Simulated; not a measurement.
## Computed properties of Al4C3

Al4C3:
```xyz
7
Lattice="1.6691 0.9636 8.3265 -1.6691 0.9636 8.3265 0.0000 -1.9273 8.3265" Properties=species:S:1:pos:R:3 pbc="T T T"
Al     0.0000     0.0000    21.7338
Al     0.0000     0.0000     3.2455
Al     0.0000     0.0000    17.6485
Al     0.0000     0.0000     7.3309
C      0.0000     0.0000    19.5673
C      0.0000     0.0000     5.4120
C      0.0000     0.0000     0.0000
```

Space group R-3m (No. 166); conventional cell a = b = 3.3381 Å, c = 24.9794 Å, α = β = 90.00°, γ = 120.00°.

Method: DFT-PBEsol with PAW potentials. Geometry: relaxed at this level of theory. Other levels are named where they apply.

### Cell and energy

```json
{
 "volume_per_atom": "11.48 Å³",
 "density": "2.98 g/cm³",
 "Formation energy from the elements (no fitted shifts)": "-0.093 eV/atom"
}
```

### Electronic structure

```json
{
 "band_gap": "1.25 eV (indirect)",
 "valence_band_maximum": "at Γ",
 "conduction_band_minimum": "at L (3 equivalent valleys)",
 "smallest_direct_gap_on_the_standard_path": "1.93 eV",
 "electron_effective_mass": "0.19, 0.42, 0.78 mₑ (principal values)",
 "Hole effective mass, band 1 of 2 at the edge": "4.4 along x, 4.0 along z (mₑ)",
 "Hole effective mass, band 2 of 2 at the edge": "0.27 along x, 4.0 along z (mₑ)",
 "HSE06 gap on the PBEsol cell": "2.14 eV"
}
```

### Mechanics

```json
{
 "Bulk modulus (Birch–Murnaghan fit)": "165 GPa",
 "Pressure derivative B′": "3.9",
 "Elastic constants (relaxed ions, GPa)": "C11 = 329, C12 = 120, C13 = 55.0, C14 = -11.5, C33 = 369, C44 = 105",
 "mechanical_stability": "stable (all eigenvalues of C positive)",
 "hill_bulk_and_shear_moduli": "165 and 114 GPa",
 "Young's modulus": "278 GPa",
 "Poisson's ratio": "0.22",
 "debye_temperature_from_the_elastic_constants": "903 K"
}
```

### Dielectric response

```json
{
 "Electronic dielectric constant ε∞ (DFPT)": "7.64 (xx = yy), 9.02 (zz)",
 "Static dielectric constant ε0 (ions relaxed, cell fixed)": "16.5 (xx = yy), 19.0 (zz)",
 "Born charges (a third of the trace)": "Al +2.36 to +2.63, C -3.73 to -3.13 e"
}
```

### Phonons

```json
{
 "Highest zone-centre frequency (without LO–TO term)": "106.3 meV",
 "zone_centre_stability": "no imaginary mode at Γ"
}
```

Measured values beside these (the calculation is for a static lattice, so differences also hold thermal and zero-point effects unless the basis says static lattice):

```tsv
quantity	measured	PBEsol	basis and source
ΔH_f (eV/atom)	-0.32	-0.09	room temperature; 298 K; as given in Amanda Wang, Ryan Kingsbury, Matthew McDermott et al., Scientific Reports (2021), doi:10.1038/s41598-021-94550-5
```

The first step of the workflow began from a Materials Project structure, measured or hypothetical; the Crystallography Open Database files this formula in space group No. 166, but the cells were not matched. Its standing as an ambient phase is unchecked. Symmetry was held in the PBEsol relaxation. The references are the lowest solids computed at this level, not always the standard phases.

Potentials: the later of the program's two PAW sets.
